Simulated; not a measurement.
# The cluster Cs₂Cl₂+ (doublet): a spread of methods and bases

How do the results and run time of the cluster Cs₂Cl₂+ (doublet) respond when the settings are drawn wide?

Computed with an electronic-structure code, Gaussian basis. Level: the settings change from run to run.

1 further run of the same task is left out (set aside as unsound or not needed).

### 1 The molecule

The geometry comes from an earlier relaxation with r2SCAN-D4 in a triple-zeta def2 set; it is a stationary point. Cs takes a core potential in def2 sets; no spin-orbit term is included.

4 atoms, charge 1, spin multiplicity 2.

Atoms are counted from 1 here; the program's logs count them from 0.

Bond lengths: Cs1–Cl3 3.338 Å, Cs1–Cl4 3.338 Å, Cs2–Cl3 3.338 Å, Cs2–Cl4 3.338 Å. Angles: Cl3–Cs1–Cl4 46.8°, Cl3–Cs2–Cl4 46.8°, Cs1–Cl3–Cs2 133.2°, Cs1–Cl4–Cs2 133.2°.

Coordinates:

```xyz
4

Cs    2.6583   -1.0347    1.1171
Cs   -2.6551    1.0353   -1.1240
Cl   -0.3626   -1.2418   -0.2874
Cl    0.3595    1.2412    0.2942
```

### 2 PBE0/def2-mTZVPP

Options: atoms shaken by 0.08 Å, D3(BJ) dispersion.

in.yaml reads:

```yaml
crystal:
  periodic: [false, false, false]
  atoms:
    - {symbol: Cs, position_ang: [2.660457, -0.909130, 1.104425]}
    - {symbol: Cs, position_ang: [-2.744195, 1.112872, -1.027579]}
    - {symbol: Cl, position_ang: [-0.402300, -1.302149, -0.381816]}
    - {symbol: Cl, position_ang: [0.465871, 1.141660, 0.347267]}
basis:
  gaussian: {orbitals: def2-mTZVPP}
total_charge: 1
magnetization: {spin_polarized: true, initial_magnetization: 1}
hamiltonian: {xc: {name: PBE0}, dispersion: d3bj}
scf: {omitted_lower_state_checks: [starts]}
```

Started as:

```console
dft run in.yaml --threads 4 --pin off --events-out ev --progress --plain --max-ram 3916MiB
```

Output:

```text
Functional definition: PBE0
  name "PBE0"
  cite "Adamo & Barone, J. Chem. Phys. 110, 6158 (1999) doi:10.1063/1.478522"
  cite "Perdew, Burke & Ernzerhof, Phys. Rev. Lett. 77, 3865 (1996) doi:10.1103/PhysRevLett.77.3865"
  parent pbe
  parameter a = 0.25
  parameter kappa = 0.804
  parameter beta = 0.06672455060314922
  exchange = (1 - a)*pbe_x(kappa = kappa, mu = beta*pi^2/3) + a*exact_x
  correlation = pbe_c(beta = beta)
these checks for a lower state are left out or cut short: starts
1034 factors; integrals over basis functions are off by at most 5.2e-4 eV
mean field evaluation 1: about -26128.1773 eV, gradient 3.0e1 eV
mean field evaluation 2: about -26128.5661 eV, gradient 3.1e1 eV
mean field evaluation 4: about -26133.4653 eV, gradient 1.6e0 eV
mean field evaluation 8: about -26133.5185 eV, gradient 7.7e-2 eV
mean field evaluation 16: about -26133.5186 eV, gradient 9.1e-5 eV
mean field -26133.51857806 eV, -960.3890938088 hartree, gradient 4.3e-5 eV, S^2 0.754272; 0 other end points of the search recorded, 0 dependent functions left out
reference -26133.51864749 eV, -960.3890963600 hartree; 26, 25 occupied and 86, 87 virtual orbitals, 1034 factors
Total energy: -26133.64034186 eV, -960.3935685456 hartree
Checks for a lower state left out: starts
```

Run time: 3.2 s. Hardware: 4 threads of Arm Neoverse V1, shared host.

⟨S²⟩ 0.754.

### 3 HSE06/def2-mTZVP

Set apart from the defaults: D3(BJ) dispersion.

in.yaml reads:

```yaml
crystal:
  periodic: [false, false, false]
  atoms:
    - {symbol: Cs, position_ang: [2.658263, -1.034704, 1.117144]}
    - {symbol: Cs, position_ang: [-2.655118, 1.035311, -1.124042]}
    - {symbol: Cl, position_ang: [-0.362598, -1.241836, -0.287353]}
    - {symbol: Cl, position_ang: [0.359454, 1.241229, 0.294241]}
basis:
  gaussian: {orbitals: def2-mTZVP}
total_charge: 1
magnetization: {spin_polarized: true, initial_magnetization: 1}
hamiltonian: {xc: {name: HSE06}, dispersion: d3bj}
scf: {omitted_lower_state_checks: [starts]}
```

The command is unchanged.

Output, cut to the lines that bear on the results:

```text
Functional definition: HSE06
  name "HSE06"
  cite "Heyd, Scuseria & Ernzerhof, J. Chem. Phys. 118, 8207 (2003) doi:10.1063/1.1564060"
  cite "Krukau, Vydrov, Izmaylov & Scuseria, J. Chem. Phys. 125, 224106 (2006) doi:10.1063/1.2404663"
  cite "Heyd & Scuseria, J. Chem. Phys. 120, 7274 (2004) doi:10.1063/1.1668634"
  cite "Ernzerhof & Perdew, J. Chem. Phys. 109, 3313 (1998) doi:10.1063/1.476928"
  cite "Perdew, Burke & Ernzerhof, Phys. Rev. Lett. 77, 3865 (1996) doi:10.1103/PhysRevLett.77.3865"
  parent pbe
[...]
  # The whole range is PBE's own exchange, as in plane waves. The composition of these papers is wPBEh.
[...]
922 factors; integrals over basis functions are off by at most 2.8e-4 eV
146 factors; integrals over basis functions are off by at most 1.3e-5 eV
[...]
mean field -26133.03292196 eV, -960.3712462760 hartree, gradient 2.1e-5 eV, S^2 0.753571; 0 other end points of the search recorded, 0 dependent functions left out
reference -26133.03301205 eV, -960.3712495869 hartree; 26, 25 occupied and 76, 77 virtual orbitals, 922 factors
Total energy: -26133.16551862 eV, -960.3761191133 hartree
Checks for a lower state left out: starts
```

It took 3 s on 4 threads of Arm Neoverse V1, shared host.

⟨S²⟩ 0.754.

### 4 PBE0/def2-TZVP

Options: D4 dispersion.

Edit in.yaml of step 3 so:

```diff
@@ -8,6 +8,7 @@
 basis:
-  gaussian: {orbitals: def2-mTZVP}
+  gaussian: {orbitals: def2-TZVP}
 total_charge: 1
 magnetization: {spin_polarized: true, initial_magnetization: 1}
-hamiltonian: {xc: {name: HSE06}, dispersion: d3bj}
+hamiltonian: {xc: {name: PBE0}, dispersion: d4}
 scf: {omitted_lower_state_checks: [starts]}
+output: {forces: true}
```

Launched as before.

Output, cut to the lines that bear on the results:

```text
Functional definition: PBE0
  name "PBE0"
  cite "Adamo & Barone, J. Chem. Phys. 110, 6158 (1999) doi:10.1063/1.478522"
  cite "Perdew, Burke & Ernzerhof, Phys. Rev. Lett. 77, 3865 (1996) doi:10.1103/PhysRevLett.77.3865"
  parent pbe
[...]
1172 factors; their error is unknown
[...]
mean field -26133.65903592 eV, -960.3942555398 hartree, gradient 3.1e-5 eV, S^2 0.754810; 0 other end points of the search recorded, 0 dependent functions left out
[...]
reference -26133.65910597 eV, -960.3942581141 hartree; 26, 25 occupied and 106, 107 virtual orbitals, 1172 factors
Total energy: -26133.75509797 eV, -960.3977857548 hartree
Atom 0 at     2.658263    -1.034704     1.117144 Å, force    -0.018045     0.006933    -0.007053 eV/Å
Atom 1 at    -2.655118     1.035311    -1.124042 Å, force     0.017634    -0.006967     0.007996 eV/Å
Atom 2 at    -0.362598    -1.241836    -0.287353 Å, force     0.038187     0.130631     0.030122 eV/Å
Atom 3 at     0.359454     1.241229     0.294241 Å, force    -0.037776    -0.130597    -0.031065 eV/Å
Dipole moment:     0.002849     0.000564    -0.006234 e Å
Checks for a lower state left out: starts
```

It took 3.4 s on 4 threads of Arm Neoverse V1, shared host.

Largest force 0.139 eV/Å, ⟨S²⟩ 0.755.

### 5 wB97/def2-SVPD

Set apart from the defaults: multiplicity 4.

Edit in.yaml of step 4 so:

```diff
@@ -8,7 +8,6 @@
 basis:
-  gaussian: {orbitals: def2-TZVP}
+  gaussian: {orbitals: def2-SVPD}
 total_charge: 1
-magnetization: {spin_polarized: true, initial_magnetization: 1}
-hamiltonian: {xc: {name: PBE0}, dispersion: d4}
+magnetization: {spin_polarized: true, initial_magnetization: 3}
+hamiltonian: {xc: {name: wB97}}
 scf: {omitted_lower_state_checks: [starts]}
-output: {forces: true}
```

The command is unchanged.

Output, cut to the lines that bear on the results:

```text
Functional definition: wB97
  name "wB97"
  cite "Chai & Head-Gordon, J. Chem. Phys. 128, 084106 (2008) doi:10.1063/1.2834918"
  cite "Becke, J. Chem. Phys. 107, 8554 (1997) doi:10.1063/1.475007"
[...]
  # The coefficients of nought are those of the uniform gas.
[...]
      + integral(e_c_pw_opposite_spin*poly(b97_u_opposite, 1, cos1, cos2, cos3, cos4))
[...]
1118 factors; their error is unknown
532 factors; integrals over basis functions are off by at most 3.8e-5 eV
[...]
mean field -26126.48198706 eV, -960.1305038589 hartree, gradient 1.6e-5 eV, S^2 3.759050; 0 other end points of the search recorded, 0 dependent functions left out
reference -26126.48199133 eV, -960.1305040159 hartree; 27, 24 occupied and 81, 84 virtual orbitals, 1118 factors
Total energy: -26126.48199133 eV, -960.1305040159 hartree
Checks for a lower state left out: starts
```

It took 36 s on 4 threads of Arm Neoverse V1, shared host; peak memory 0.81 GiB.

⟨S²⟩ 3.759.

### 6 The runs in one table

```csv
level,charge,multiplicity,geometry,functions,energy (eV),time
PBE0/def2-mTZVPP,1,2,shaken,112,-26133.640,3.2 s
HSE06/def2-mTZVP,1,2,relaxed,102,-26133.166,3 s
PBE0/def2-TZVP,1,2,relaxed,132,-26133.755,3.4 s
wB97/def2-SVPD,1,4,relaxed,108,-26126.482,36 s
```

### 7 Summary of results

```
                                         quantity                  value
                                             runs                      4
                                         quickest  HSE06/def2-mTZVP, 3 s
                                          slowest   wB97/def2-SVPD, 36 s
spread of total energies, same state and geometry                 0.6 eV
```

What this shows: Run time spans a factor of 12, from HSE06/def2-mTZVP to wB97/def2-SVPD. The jobs differ in tasks and options as well as level. At the r2SCAN-D4/def2-TZVP geometry and in the same state, runs without warnings or point charges leave forces up to 0.14 eV/Å (PBE0/def2-TZVP).
